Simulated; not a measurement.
## How hard is it to compress?

Bulk modulus and its pressure derivative give the pressure that a small compression needs; a soft, simple solid makes a sensitive pressure gauge, a stiff one a good anvil or seat.

The yardstick is NaCl. Hydrostatic compression by 3 % of the volume (V₀/V = 1.0309), no change of phase.

Data:

Computed with a plane-wave PAW program. B₀, B₀′: r²SCAN, Birch–Murnaghan fit of energy against volume; volume per atom: r²SCAN, relaxed cell.

Model: linear estimate = B₀ × compression; P = (B₀/B₀′)[(V₀/V)^B₀′ − 1]; modulus under load = B₀ + B₀′P; relative pressure = P/P_ref.

```
crystal                      B₀ (GPa)  B₀′  V (Å³/atom)  measured B₀ (GPa)  linear estimate (GPa)  Murnaghan pressure (GPa)  modulus there (GPa)  pressure (relative)
---------------------------  --------  ---  -----------  -----------------  ---------------------  ------------------------  -------------------  -------------------
SrCl2 (fluorite)                 37.5  4.5        28.52                  –                    1.1                     1.223                 43.0                 1.36
ZrGe (Pnma, oP8)                  131  4.5        18.81                  –                    3.9                     4.272                  150                  4.7
HfSi (Pnma, oP8)                  158  4.1        16.92                  –                    4.7                     5.121                  179                  5.7
TaGe2 (P6₂22, hP9)                161  4.6        16.04                  –                    4.8                     5.259                  185                  5.8
PtGe (Pnma)                       158  5.8        16.41                  –                    4.7                     5.259                  189                  5.8
NaCl (rock salt), reference      27.5  4.7        22.04               27.6                   0.83                    0.8997                 31.7                 1.00
Ni2Si (Pnma)                      207  5.4        10.66                  –                    6.2                     6.847                  244                  7.6
PdGe (Pnma, oP8)                  136  5.3        16.14                  –                    4.1                     4.491                  160                  5.0
Rh2Ge (Pnma, oP12)                216  5.4        13.91                  –                    6.5                     7.144                  255                  7.9
fcc Pt                            271  5.5        15.29                289                    8.1                     8.977                  320                 10.0
```

Runs started from generated or typed cells of the structure named: PtGe; NaCl; Ni2Si; fcc Pt. Whether these are the forms stable at ambient conditions was not checked: HfSi (Pnma, oP8); TaGe2 (P6₂22, hP9); PdGe (Pnma, oP8); Rh2Ge (Pnma, oP12). No claim is made that these are known or stable phases: ZrGe (Pnma, oP8). Run without spin polarisation: Ni2Si. Spin–orbit coupling is left out unless named.

Worked example:

The steps for TaGe2 (P6₂22, hP9):

linear estimate: 161 × 3/100 = 4.8 GPa; P = (161/4.6) × (1.0309^4.6 − 1) = 5.259 GPa; modulus there: 161 + 4.6 × 5.259 = 185 GPa; relative pressure: 5.259/0.8997 = 5.8.

The steps for NaCl:

linear estimate: 27.5 × 3/100 = 0.83 GPa; P = (27.5/4.7) × (1.0309^4.7 − 1) = 0.8997 GPa; modulus there: 27.5 + 4.7 × 0.8997 = 31.7 GPa.

Result:

Ranking by relative pressure, highest first: fcc Pt (10.0 ± 0.50), Rh2Ge (Pnma, oP12) (7.9 ± 0.40) ≈ Ni2Si (7.6 ± 0.38), TaGe2 (P6₂22, hP9) (5.8 ± 0.29) ≈ PtGe (5.8 ± 0.29) ≈ HfSi (Pnma, oP8) (5.7 ± 0.29), PdGe (Pnma, oP8) (5.0 ± 0.25) ≈ ZrGe (Pnma, oP8) (4.7 ± 0.24), SrCl2 (1.36 ± 0.068), NaCl (1.00 ± 0.050). The ± follows from allowances picked for this note (B₀ 5 %, B₀′ 0.4), carried to first order and added in quadrature, each row's own inputs moving alone; ≈ joins neighbours closer than their two ± added in quadrature.

B₀ falls with volume per atom in these rows (rank correlation −0.90 over 10 rows). The usual reason: a modulus is an energy per volume, so compact lattices are stiff.

B₀, computed minus measured: NaCl 0 %, fcc Pt −6 %.

Caveats:

B₀′ is the least certain number of such a fit, often by half a unit. Where several phases of a formula are at hand, those over 0.1 eV/atom above the lowest were not drawn (by r²SCAN where it compared them, else by the largest value; a layered or molecular lowest phase counts only with a dispersion term); other phases could lie lower still. The rows are a sample and no shortlist: familiar crystals first, some related and some not, whatever their agreement with measurement; tables with many equal figures were not kept. Limits of the draw: no layered crystals, B₀′ of 2 to 8; no unfamiliar magnets, and cubic perovskites only if shown or known to be stable. As a rule kept out of such tables: 4f compounds, open-shell compounds run without a Hubbard term, cells found unstable in the tests at hand, cells close to a higher symmetry, and runs set to a pressure or over 12 % in volume from the crystal's fullest run. A dash marks a value that is not given here.

A measured value of the kinds listed is shown where the reference table holds a checked lead value of that kind for the structure, not marked there as doubtful, approximate or recalled, whatever its agreement with ours; values from the Materials Project, the COD, web pages and sources after 2024 are not used, and direct gaps only where our runs find the gap direct. Measured values: NaCl B₀ (static lattice; 0 K value with the zero-point phonon effect removed), as given in Mejia-Rodriguez et al. 2018, arXiv:1807.09216. fcc Pt B₀ (static lattice; corrected for temperature and zero-point phonon effects), as given in Levämäki et al. 2014, arXiv:1402.3671.
